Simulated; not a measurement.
**Question.** Si$_{2}$Mo (MoSi2 or CaC2 type, I4/mmm) is relaxed with the unnamed program at the PBE level (PAW). What lattice parameters of the conventional cell result?

**Answer.** a = 3.217 Å, c = 7.873 Å.

**Question.** Give the free coordinates with the occupied sites.

**Answer.** In one choice of origin and axes:

```json
[
 {"atom": "Si", "site": "4e", "symmetry": "4mm", "x": "0.0000", "y": "0.0000", "z": "0.3351"},
 {"atom": "Mo", "site": "2a", "symmetry": "4/mmm", "x": "0.0000", "y": "0.0000", "z": "0.0000"}
]
```

**Question.** Is it a metal or does it have a gap at this level?

**Answer.** No gap at this level.

Measured, for comparison: a (Å) 3.205 [temperature not stated; as given in Orest Pavlosiuk, Przemysław Wojciech Swatek, Jian-Ping Wang et al., Physical review. B. (2022), arXiv:2202.05362] against 3.217; c (Å) 7.845 [temperature not stated; as given in Orest Pavlosiuk, Przemysław Wojciech Swatek, Jian-Ping Wang et al., Physical review. B. (2022), arXiv:2202.05362] against 7.873. The calculation is for a static lattice.

The cell was relaxed with PBE under the symmetry of its start. The run is not spin-polarised. Scalar-relativistic: spin–orbit coupling is off unless named, which matters more the heavier the elements.

Potentials: the earlier of the program's two PAW sets.
